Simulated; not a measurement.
**Si2P (doublet): PBE, r2SCAN, PBE0, B3LYP, r2SCANh, wB97M-V, B2PLYP, RPA-PBE over vertical spin and charge gaps, cc-pVTZ**

Aim: run Si2P (doublet) with these functionals over vertical spin and charge gaps, and hold them against the top wave-function level at the same points.

Method: cc-pVTZ, all electrons in the functionals, frozen cores in the correlation of double hybrids and RPA; program: unnamed code, Gaussian basis.

The runs, in order: PBE, r2SCAN, PBE0, B3LYP, r2SCANh, wB97M-V, B2PLYP, RPA-PBE, at charge 0, doublet; charge 0, quartet; charge 1, singlet; charge 1, triplet (not every functional at every point).

5 further runs of the same task are left out: 3 for a known fault of the program, 2 set aside as unsound or not needed.

## Step 1: The geometry

The geometry is a PBE0/def2-TZVP stationary point (not a proven minimum).

3 atoms, charge 0, spin multiplicity 2.

Atoms are counted from 1 here; the program's logs count them from 0.

Bond lengths: Si1–P2 2.098 Å, P2–Si3 2.098 Å. Angles: Si1–P2–Si3 117.5°.

No dispersion term is added; wB97M-V holds VV10 nonlocal correlation. B3LYP takes the VWN-RPA correlation.

The geometry shown and the zero of energy belong to the point charge 0, doublet. The yardstick, UCCSD(T), and other wave-function levels (R restricted, U unrestricted, valence and pair active spaces) come from earlier runs.

## Step 2: PBE, charge 0, doublet

The input, in.yaml:

```yaml
crystal:
  periodic: [false, false, false]
  atoms:
    - {symbol: Si, position_ang: [0.000000, -0.386578, 1.794001]}
    - {symbol: P, position_ang: [0.000000, 0.701061, 0.000000]}
    - {symbol: Si, position_ang: [0.000000, -0.386578, -1.794001]}
basis:
  gaussian: {orbitals: cc-pVTZ}
magnetization: {spin_polarized: true, initial_magnetization: 1}
hamiltonian: {xc: {name: PBE}}
output: {orbitals: {seedname: orbitals}}
```

The run is started by

```bash
> dft run in.yaml --threads 2 --pin off --events-out ev --progress --plain --max-ram 24576MiB --backend cuda --devices 0, --max-vram 18GiB
```

Standard output, cut to the lines that bear on the results:

```text
Functional definition: PBE
  name "PBE"
  cite "Perdew, Burke & Ernzerhof, Phys. Rev. Lett. 77, 3865 (1996) doi:10.1103/PhysRevLett.77.3865"
  parent pbe
[...]
815 factors; their error is unknown
[...]
mean field -25030.03021571 eV, -919.8366444637 hartree, gradient 1.2e-5 eV, S^2 0.769368; 12 other end points of the search recorded, 0 dependent functions left out
reference -25030.03024327 eV, -919.8366454765 hartree; 22, 21 occupied and 80, 81 virtual orbitals, 815 factors
Total energy: -25030.03024327 eV, -919.8366454765 hartree
```

Wall time 3.8 s (1 × H100 (card shared with other runs) with 2 threads of AMD EPYC 7R13, shared host); peak host memory 0.78 GiB.

From the report: ⟨S²⟩ of the determinant 0.769 (pure doublet: 0.75).

## Step 3: PBE, charge 0, quartet

Edit in.yaml of step 2 so:

```diff
@@ -8,3 +8,3 @@
   gaussian: {orbitals: cc-pVTZ}
-magnetization: {spin_polarized: true, initial_magnetization: 1}
+magnetization: {spin_polarized: true, initial_magnetization: 3}
 hamiltonian: {xc: {name: PBE}}
```

The command is unchanged.

Standard output, cut to the lines that bear on the results:

```text
Functional definition: PBE
  name "PBE"
  cite "Perdew, Burke & Ernzerhof, Phys. Rev. Lett. 77, 3865 (1996) doi:10.1103/PhysRevLett.77.3865"
  parent pbe
[...]
815 factors; their error is unknown
[...]
mean field -25027.77545491 eV, -919.7537835323 hartree, gradient 5.8e-6 eV, S^2 3.782531; 17 other end points of the search recorded, 0 dependent functions left out
reference -25027.77548501 eV, -919.7537846385 hartree; 23, 20 occupied and 79, 82 virtual orbitals, 815 factors
Total energy: -25027.77548501 eV, -919.7537846385 hartree
```

Wall time 17 s (1 × H100 (card shared with other runs) with 2 threads of AMD EPYC 7R13, shared host); peak host memory 0.77 GiB.

From the report: ⟨S²⟩ of the determinant 3.783 (pure quartet: 3.75).

From charge 0, doublet: +2.255 eV.

## Step 4: PBE, charge 1, singlet

Edit in.yaml of step 3 so:

```diff
@@ -8,3 +8,3 @@
   gaussian: {orbitals: cc-pVTZ}
-magnetization: {spin_polarized: true, initial_magnetization: 3}
+total_charge: 1
 hamiltonian: {xc: {name: PBE}}
```

The run is started by

```bash
> dft run in.yaml --threads 1 --pin off --events-out ev --progress --plain --max-ram 4096MiB --backend cpu
```

Standard output, cut to the lines that bear on the results:

```text
Functional definition: PBE
  name "PBE"
  cite "Perdew, Burke & Ernzerhof, Phys. Rev. Lett. 77, 3865 (1996) doi:10.1103/PhysRevLett.77.3865"
  parent pbe
[...]
815 factors; their error is unknown
[...]
mean field -25023.09333118 eV, -919.5817186591 hartree, gradient 1.5e-5 eV, S^2 0.000000; 0 other end points of the search recorded, 0 dependent functions left out
reference -25023.09336276 eV, -919.5817198195 hartree; 21, 21 occupied and 81, 81 virtual orbitals, 815 factors
Total energy: -25023.09336276 eV, -919.5817198195 hartree
```

It took 1.2 s on 1 thread of AMD EPYC 7R13, shared host.

From charge 0, doublet: +6.937 eV.

## Step 5: PBE, charge 1, triplet

Edit in.yaml of step 4 so:

```diff
@@ -9,2 +9,3 @@
 total_charge: 1
+magnetization: {spin_polarized: true, initial_magnetization: 2}
 hamiltonian: {xc: {name: PBE}}
```

The run is started by

```bash
> dft run in.yaml --threads 2 --pin off --events-out ev --progress --plain --max-ram 24576MiB --backend cuda --devices 0, --max-vram 18GiB
```

Standard output, cut to the lines that bear on the results:

```text
Functional definition: PBE
  name "PBE"
  cite "Perdew, Burke & Ernzerhof, Phys. Rev. Lett. 77, 3865 (1996) doi:10.1103/PhysRevLett.77.3865"
  parent pbe
[...]
815 factors; their error is unknown
[...]
mean field -25020.94324624 eV, -919.5027044948 hartree, gradient 7.3e-6 eV, S^2 2.012011; 22 other end points of the search recorded, 0 dependent functions left out
reference -25020.94327752 eV, -919.5027056444 hartree; 22, 20 occupied and 80, 82 virtual orbitals, 815 factors
Total energy: -25020.94327752 eV, -919.5027056444 hartree
```

Wall time 29 s (1 × H100 (card shared with other runs) with 2 threads of AMD EPYC 7R13, shared host); peak host memory 0.77 GiB.

From the report: ⟨S²⟩ of the determinant 2.012 (pure triplet: 2.00).

From charge 0, doublet: +9.087 eV.

## Step 6: r2SCAN, charge 0, doublet

Edit in.yaml of step 5 so:

```diff
@@ -8,5 +8,3 @@
   gaussian: {orbitals: cc-pVTZ}
-total_charge: 1
-magnetization: {spin_polarized: true, initial_magnetization: 2}
-hamiltonian: {xc: {name: PBE}}
-output: {orbitals: {seedname: orbitals}}
+magnetization: {spin_polarized: true, initial_magnetization: 1}
+hamiltonian: {xc: {name: r2SCAN}}
```

Launched as before.

Standard output, cut to the lines that bear on the results:

```text
Functional definition: r2SCAN
  name "r2SCAN"
  cite "Furness, Kaplan, Ning, Perdew & Sun, J. Phys. Chem. Lett. 11, 8208 (2020) doi:10.1021/acs.jpclett.0c02405"
  cite "Furness, Kaplan, Ning, Perdew & Sun, J. Phys. Chem. Lett. 11, 9248 (2020) doi:10.1021/acs.jpclett.0c03077"
  parent r2scan
[...]
815 factors; their error is unknown
[...]
mean field -25039.90686529 eV, -920.1996046409 hartree, gradient 5.5e-6 eV, S^2 0.795023; 12 other end points of the search recorded, 0 dependent functions left out
reference -25039.90687586 eV, -920.1996050294 hartree; 22, 21 occupied and 80, 81 virtual orbitals, 815 factors
Total energy: -25039.90687586 eV, -920.1996050294 hartree
```

Wall time 4.3 s (1 × H100 (card shared with other runs) with 2 threads of AMD EPYC 7R13, shared host); peak host memory 0.81 GiB.

From the report: ⟨S²⟩ of the determinant 0.795 (pure doublet: 0.75).

## Step 7: r2SCAN, charge 0, quartet

Edit in.yaml of step 6 so:

```diff
@@ -8,3 +8,3 @@
   gaussian: {orbitals: cc-pVTZ}
-magnetization: {spin_polarized: true, initial_magnetization: 1}
+magnetization: {spin_polarized: true, initial_magnetization: 3}
 hamiltonian: {xc: {name: r2SCAN}}
```

The command is unchanged.

Standard output, cut to the lines that bear on the results:

```text
Functional definition: r2SCAN
  name "r2SCAN"
  cite "Furness, Kaplan, Ning, Perdew & Sun, J. Phys. Chem. Lett. 11, 8208 (2020) doi:10.1021/acs.jpclett.0c02405"
  cite "Furness, Kaplan, Ning, Perdew & Sun, J. Phys. Chem. Lett. 11, 9248 (2020) doi:10.1021/acs.jpclett.0c03077"
  parent r2scan
[...]
815 factors; their error is unknown
[...]
mean field -25037.76756195 eV, -920.1209866932 hartree, gradient 5.0e-6 eV, S^2 3.811636; 12 other end points of the search recorded, 0 dependent functions left out
reference -25037.76757302 eV, -920.1209871002 hartree; 23, 20 occupied and 79, 82 virtual orbitals, 815 factors
Total energy: -25037.76757302 eV, -920.1209871002 hartree
```

It took 20 s on 1 × H100 (card shared with other runs) with 2 threads of AMD EPYC 7R13, shared host; peak host memory 0.81 GiB.

From the report: ⟨S²⟩ of the determinant 3.812 (pure quartet: 3.75).

From charge 0, doublet: +2.139 eV.

## Step 8: r2SCAN, charge 1, singlet

Edit in.yaml of step 7 so:

```diff
@@ -8,3 +8,4 @@
   gaussian: {orbitals: cc-pVTZ}
-magnetization: {spin_polarized: true, initial_magnetization: 3}
+total_charge: 1
 hamiltonian: {xc: {name: r2SCAN}}
+output: {forces: true}
```

The run is started by

```bash
> dft run in.yaml --threads 1 --pin off --events-out ev --progress --plain --max-ram 4096MiB --backend cpu
```

Standard output, cut to the lines that bear on the results:

```text
Functional definition: r2SCAN
  name "r2SCAN"
  cite "Furness, Kaplan, Ning, Perdew & Sun, J. Phys. Chem. Lett. 11, 8208 (2020) doi:10.1021/acs.jpclett.0c02405"
  cite "Furness, Kaplan, Ning, Perdew & Sun, J. Phys. Chem. Lett. 11, 9248 (2020) doi:10.1021/acs.jpclett.0c03077"
  parent r2scan
[...]
815 factors; their error is unknown
[...]
reference -25032.80009431 eV, -919.9384356246 hartree; 21, 21 occupied and 81, 81 virtual orbitals, 815 factors
Total energy: -25032.80009431 eV, -919.9384356246 hartree
Atom 0 at     0.000000    -0.386578     1.794001 Å, force     0.000000    -0.279351     0.121729 eV/Å
Atom 1 at     0.000000     0.701061     0.000000 Å, force    -0.000000     0.558703     0.000000 eV/Å
Atom 2 at     0.000000    -0.386578    -1.794001 Å, force    -0.000000    -0.279351    -0.121729 eV/Å
Dipole moment:     0.000000    -0.295972     0.000000 e Å
```

Wall time 3.2 s (1 thread of AMD EPYC 7R13, shared host).

From charge 0, doublet: +7.107 eV.

## Step 9: r2SCAN, charge 1, triplet

Edit in.yaml of step 8 so:

```diff
@@ -9,2 +9,3 @@
 total_charge: 1
+magnetization: {spin_polarized: true, initial_magnetization: 2}
 hamiltonian: {xc: {name: r2SCAN}}
```

The run is started by

```bash
> dft run in.yaml --threads 2 --pin off --events-out ev --progress --plain --max-ram 24576MiB --backend cuda --devices 0, --max-vram 18GiB
```

Standard output:

```text
Functional definition: r2SCAN
  name "r2SCAN"
  cite "Furness, Kaplan, Ning, Perdew & Sun, J. Phys. Chem. Lett. 11, 8208 (2020) doi:10.1021/acs.jpclett.0c02405"
  cite "Furness, Kaplan, Ning, Perdew & Sun, J. Phys. Chem. Lett. 11, 9248 (2020) doi:10.1021/acs.jpclett.0c03077"
  parent r2scan
  parameter k0 = 0.174
  parameter k1 = 0.065
  parameter a1 = 4.9479
  exchange = r2scan_x(k0 = k0, k1 = k1, a1 = a1)
  correlation = r2scan_c
815 factors; their error is unknown
mean field evaluation 1: about -25023.3192 eV, gradient 3.2e1 eV
mean field evaluation 2: about -24988.8220 eV, gradient 6.5e1 eV
mean field evaluation 4: about -25030.2339 eV, gradient 8.3e0 eV
mean field evaluation 8: about -25030.7875 eV, gradient 1.5e-1 eV
mean field evaluation 16: about -25030.7376 eV, gradient 2.2e-3 eV
mean field evaluation 32: about -25030.7376 eV, gradient 1.5e-6 eV
mean field evaluation 64: about -25030.2788 eV, gradient 6.5e-2 eV
mean field evaluation 96: about -25029.9259 eV, gradient 3.2e-1 eV
mean field evaluation 128: about -25030.3893 eV, gradient 5.3e-2 eV
mean field evaluation 160: about -25029.9562 eV, gradient 6.8e-1 eV
mean field evaluation 192: about -25030.7509 eV, gradient 2.0e-1 eV
mean field evaluation 224: about -25029.7177 eV, gradient 5.3e0 eV
mean field evaluation 256: about -25030.7535 eV, gradient 8.5e-6 eV
mean field -25030.75347080 eV, -919.8632235977 hartree, gradient 8.5e-6 eV, S^2 2.019793; 24 other end points of the search recorded, 0 dependent functions left out
the calculation of the forces begins
reference -25030.75348240 eV, -919.8632240241 hartree; 22, 20 occupied and 80, 82 virtual orbitals, 815 factors
Total energy: -25030.75348240 eV, -919.8632240241 hartree
Atom 0 at     0.000000    -0.386578     1.794001 Å, force    -0.000000    -0.893638     1.941754 eV/Å
Atom 1 at     0.000000     0.701061     0.000000 Å, force     0.000000     1.787276     0.000000 eV/Å
Atom 2 at     0.000000    -0.386578    -1.794001 Å, force    -0.000000    -0.893638    -1.941754 eV/Å
Dipole moment:     0.000000    -0.127081     0.000000 e Å
```

Wall time 28 s (1 × H100 (card shared with other runs) with 2 threads of AMD EPYC 7R13, shared host); peak host memory 0.81 GiB.

From the report: ⟨S²⟩ of the determinant 2.020 (pure triplet: 2.00).

From charge 0, doublet: +9.153 eV.

## Step 10: PBE0, charge 0, doublet

Edit in.yaml of step 9 so:

```diff
@@ -8,5 +8,4 @@
   gaussian: {orbitals: cc-pVTZ}
-total_charge: 1
-magnetization: {spin_polarized: true, initial_magnetization: 2}
-hamiltonian: {xc: {name: r2SCAN}}
-output: {forces: true}
+magnetization: {spin_polarized: true, initial_magnetization: 1}
+hamiltonian: {xc: {name: PBE0}}
+output: {orbitals: {seedname: orbitals}}
```

Launched as before.

Standard output, cut to the lines that bear on the results:

```text
Functional definition: PBE0
  name "PBE0"
  cite "Adamo & Barone, J. Chem. Phys. 110, 6158 (1999) doi:10.1063/1.478522"
  cite "Perdew, Burke & Ernzerhof, Phys. Rev. Lett. 77, 3865 (1996) doi:10.1103/PhysRevLett.77.3865"
  parent pbe
[...]
852 factors; their error is unknown
[...]
mean field -25031.92076573 eV, -919.9061208953 hartree, gradient 2.6e-5 eV, S^2 0.799888; 3 other end points of the search recorded, 0 dependent functions left out
reference -25031.92078657 eV, -919.9061216611 hartree; 22, 21 occupied and 80, 81 virtual orbitals, 852 factors
Total energy: -25031.92078657 eV, -919.9061216611 hartree
```

Run time: 3.4 s. Hardware: 1 × H100 (card shared with other runs) with 2 threads of AMD EPYC 7R13, shared host; peak host memory 0.78 GiB.

From the report: ⟨S²⟩ of the determinant 0.800 (pure doublet: 0.75).

Orbitals, density, ELF and potential are computed afterwards from the orbital file.

Frontier orbitals at PBE0/cc-pVTZ (alpha spin), with the share of their density that lies nearest to each atom:

```csv
orbital,energy (eV),lies on
HOMO,-5.19,"Si1, Si3 about 46 % each; P2 7 %"
LUMO,-2.98,"Si1, Si3 about 47 % each"
```

ELF in a plane through or near 3 of the atoms.

Values, 10 rows by 14 columns:
```
0.00 0.00 0.00 0.00 0.00 0.01 0.03 0.04 0.02 0.00 0.00 0.00 0.00 0.00
0.00 0.00 0.00 0.00 0.06 0.28 0.53 0.57 0.40 0.15 0.02 0.00 0.00 0.00
0.00 0.00 0.00 0.02 0.17 0.61 0.84 0.87 0.75 0.38 0.06 0.01 0.00 0.00
0.00 0.03 0.12 0.13 0.29 0.75 0.40 0.20 0.83 0.54 0.16 0.13 0.08 0.01
0.02 0.35 0.76 0.64 0.29 0.78 0.23 0.72 0.83 0.52 0.30 0.76 0.68 0.11
0.08 0.73 0.95 0.33 0.84 0.15 0.78 0.71 0.69 0.55 0.78 0.84 0.93 0.39
0.08 0.76 0.97 0.60 0.46 0.17 0.59 0.60 0.46 0.23 0.27 0.94 0.95 0.40
0.02 0.45 0.92 0.95 0.84 0.46 0.17 0.17 0.27 0.69 0.92 0.95 0.85 0.13
0.00 0.04 0.41 0.62 0.46 0.14 0.02 0.01 0.05 0.29 0.58 0.55 0.21 0.01
0.00 0.00 0.01 0.02 0.02 0.00 0.00 0.00 0.00 0.01 0.02 0.01 0.00 0.00
```
The map spans 8.8 Å across and 6.7 Å up, centred on the molecule. Atoms in the plane (x, y in Å): Si1 (1.8, -0.4), P2 (0.0, 0.7), Si3 (-1.8, -0.4).

log10 of the density (e/Å³) in the same plane.

Values, 10 rows by 14 columns:
```
-4.0 -4.0 -4.0 -4.0 -3.4 -3.0 -2.7 -2.7 -2.9 -3.2 -3.7 -4.0 -4.0 -4.0
-4.0 -4.0 -3.6 -3.1 -2.5 -2.1 -1.7 -1.6 -1.9 -2.3 -2.7 -3.3 -3.8 -4.0
-4.0 -3.5 -2.9 -2.5 -1.9 -1.4 -0.9 -0.8 -1.1 -1.6 -2.1 -2.7 -3.1 -3.8
-3.3 -2.7 -2.0 -1.6 -1.2 -0.7 -0.1  0.3 -0.4 -0.9 -1.4 -1.8 -2.3 -3.0
-2.8 -2.1 -1.3 -0.8 -0.5 -0.3  0.4  1.5 -0.1 -0.4 -0.6 -1.0 -1.6 -2.5
-2.6 -1.8 -0.8 -0.2  1.6  0.0 -0.3 -0.3 -0.2  1.1  1.3 -0.5 -1.2 -2.2
-2.6 -1.8 -0.9 -0.3  0.6 -0.4 -0.7 -0.8 -0.6  0.3  0.4 -0.6 -1.2 -2.2
-2.9 -2.2 -1.4 -0.9 -0.8 -1.1 -1.5 -1.6 -1.3 -0.9 -0.8 -1.1 -1.7 -2.5
-3.4 -2.8 -2.2 -1.9 -1.8 -2.0 -2.4 -2.4 -2.1 -1.9 -1.8 -2.0 -2.4 -3.1
-4.0 -3.6 -3.1 -2.9 -2.8 -3.0 -3.3 -3.4 -3.1 -2.9 -2.8 -3.0 -3.3 -3.9
```
The map spans 8.8 Å across and 6.7 Å up, centred on the molecule. Atoms in the plane (x, y in Å): Si1 (1.8, -0.4), P2 (0.0, 0.7), Si3 (-1.8, -0.4).

On the surface of density 0.002 e/bohr³ the electrostatic potential runs from -0.41 V near P2 to 1.48 V near Si3.

The spin density lies nearest to Si1, Si3 about 42 % each; P2 15 % (beta excess).

## Step 11: PBE0, charge 0, quartet

Edit in.yaml of step 10 so:

```diff
@@ -8,3 +8,3 @@
   gaussian: {orbitals: cc-pVTZ}
-magnetization: {spin_polarized: true, initial_magnetization: 1}
+magnetization: {spin_polarized: true, initial_magnetization: 3}
 hamiltonian: {xc: {name: PBE0}}
```

Same command.

Standard output, cut to the lines that bear on the results:

```text
Functional definition: PBE0
  name "PBE0"
  cite "Adamo & Barone, J. Chem. Phys. 110, 6158 (1999) doi:10.1063/1.478522"
  cite "Perdew, Burke & Ernzerhof, Phys. Rev. Lett. 77, 3865 (1996) doi:10.1103/PhysRevLett.77.3865"
  parent pbe
[...]
852 factors; their error is unknown
[...]
mean field -25029.72304155 eV, -919.8253560214 hartree, gradient 8.4e-6 eV, S^2 3.810593; 15 other end points of the search recorded, 0 dependent functions left out
reference -25029.72306438 eV, -919.8253568604 hartree; 23, 20 occupied and 79, 82 virtual orbitals, 852 factors
Total energy: -25029.72306438 eV, -919.8253568604 hartree
```

Wall time 22 s (1 × H100 (card shared with other runs) with 2 threads of AMD EPYC 7R13, shared host); peak host memory 0.79 GiB.

From the report: ⟨S²⟩ of the determinant 3.811 (pure quartet: 3.75).

From charge 0, doublet: +2.198 eV.

## Step 12: PBE0, charge 1, singlet

Edit in.yaml of step 11 so:

```diff
@@ -8,4 +8,4 @@
   gaussian: {orbitals: cc-pVTZ}
-magnetization: {spin_polarized: true, initial_magnetization: 3}
+total_charge: 1
 hamiltonian: {xc: {name: PBE0}}
-output: {orbitals: {seedname: orbitals}}
+output: {forces: true, orbitals: {seedname: orbitals}}
```

The run is started by

```bash
> dft run in.yaml --threads 1 --pin off --events-out ev --progress --plain --max-ram 4096MiB --backend cpu
```

Standard output, cut to the lines that bear on the results:

```text
Functional definition: PBE0
  name "PBE0"
  cite "Adamo & Barone, J. Chem. Phys. 110, 6158 (1999) doi:10.1063/1.478522"
  cite "Perdew, Burke & Ernzerhof, Phys. Rev. Lett. 77, 3865 (1996) doi:10.1103/PhysRevLett.77.3865"
  parent pbe
[...]
852 factors; their error is unknown
[...]
mean field -25024.91415861 eV, -919.6486328328 hartree, gradient 2.6e-5 eV, S^2 0.000000; 0 other end points of the search recorded, 0 dependent functions left out
[...]
reference -25024.91418220 eV, -919.6486336998 hartree; 21, 21 occupied and 81, 81 virtual orbitals, 852 factors
Total energy: -25024.91418220 eV, -919.6486336998 hartree
Atom 0 at     0.000000    -0.386578     1.794001 Å, force    -0.000000    -0.247224     0.003278 eV/Å
Atom 1 at     0.000000     0.701061     0.000000 Å, force    -0.000000     0.494448    -0.000000 eV/Å
Atom 2 at     0.000000    -0.386578    -1.794001 Å, force     0.000000    -0.247224    -0.003278 eV/Å
Dipole moment:     0.000000    -0.324678     0.000000 e Å
```

Run time: 1.8 s. Hardware: 1 thread of AMD EPYC 7R13, shared host.

From charge 0, doublet: +7.007 eV.

## Step 13: PBE0, charge 1, triplet

Edit in.yaml of step 12 so:

```diff
@@ -9,2 +9,3 @@
 total_charge: 1
+magnetization: {spin_polarized: true, initial_magnetization: 2}
 hamiltonian: {xc: {name: PBE0}}
```

The run is started by

```bash
> dft run in.yaml --threads 2 --pin off --events-out ev --progress --plain --max-ram 24576MiB --backend cuda --devices 0, --max-vram 18GiB
```

Standard output, cut to the lines that bear on the results:

```text
Functional definition: PBE0
  name "PBE0"
  cite "Adamo & Barone, J. Chem. Phys. 110, 6158 (1999) doi:10.1063/1.478522"
  cite "Perdew, Burke & Ernzerhof, Phys. Rev. Lett. 77, 3865 (1996) doi:10.1103/PhysRevLett.77.3865"
  parent pbe
[...]
852 factors; their error is unknown
[...]
mean field -25022.83134439 eV, -919.5720908221 hartree, gradient 2.6e-6 eV, S^2 2.012749; 6 other end points of the search recorded, 0 dependent functions left out
[...]
reference -25022.83136801 eV, -919.5720916903 hartree; 22, 20 occupied and 80, 82 virtual orbitals, 852 factors
Total energy: -25022.83136801 eV, -919.5720916903 hartree
Atom 0 at     0.000000    -0.386578     1.794001 Å, force     0.000000    -0.885826     1.879401 eV/Å
Atom 1 at     0.000000     0.701061     0.000000 Å, force     0.000000     1.771653    -0.000000 eV/Å
Atom 2 at     0.000000    -0.386578    -1.794001 Å, force     0.000000    -0.885826    -1.879401 eV/Å
Dipole moment:     0.000000    -0.145877     0.000000 e Å
```

Wall time 16 s (1 × H100 (card shared with other runs) with 2 threads of AMD EPYC 7R13, shared host); peak host memory 0.79 GiB.

From the report: ⟨S²⟩ of the determinant 2.013 (pure triplet: 2.00).

From charge 0, doublet: +9.089 eV.

## Step 14: B3LYP, charge 0, doublet

The input, in.yaml:

```yaml
crystal:
  periodic: [false, false, false]
  atoms:
    - {symbol: Si, position_ang: [0.000000, -0.386578, 1.794001]}
    - {symbol: P, position_ang: [0.000000, 0.701061, 0.000000]}
    - {symbol: Si, position_ang: [0.000000, -0.386578, -1.794001]}
basis:
  gaussian: {orbitals: cc-pVTZ}
magnetization: {spin_polarized: true, initial_magnetization: 1}
hamiltonian: {xc: {name: B3LYP}}
```

Launched as before.

Standard output, cut to the lines that bear on the results:

```text
Functional definition: B3LYP
  name "B3LYP"
  cite "Stephens, Devlin, Chabalowski & Frisch, J. Phys. Chem. 98, 11623 (1994) doi:10.1021/j100096a001"
  cite "Becke, Phys. Rev. A 38, 3098 (1988) doi:10.1103/PhysRevA.38.3098"
  cite "Lee, Yang & Parr, Phys. Rev. B 37, 785 (1988) doi:10.1103/PhysRevB.37.785"
  cite "Vosko, Wilk & Nusair, Can. J. Phys. 58, 1200 (1980) doi:10.1139/p80-159"
[...]
836 factors; their error is unknown
[...]
mean field -25043.51319469 eV, -920.3321348019 hartree, gradient 1.3e-5 eV, S^2 0.781728; 9 other end points of the search recorded, 0 dependent functions left out
reference -25043.51338845 eV, -920.3321419223 hartree; 22, 21 occupied and 80, 81 virtual orbitals, 836 factors
Total energy: -25043.51338845 eV, -920.3321419223 hartree
```

Wall time 3.9 s (1 × H100 (card shared with other runs) with 2 threads of AMD EPYC 7R13, shared host); peak host memory 0.8 GiB.

From the report: ⟨S²⟩ of the determinant 0.782 (pure doublet: 0.75).

(Part 1 of 3 ends here.)
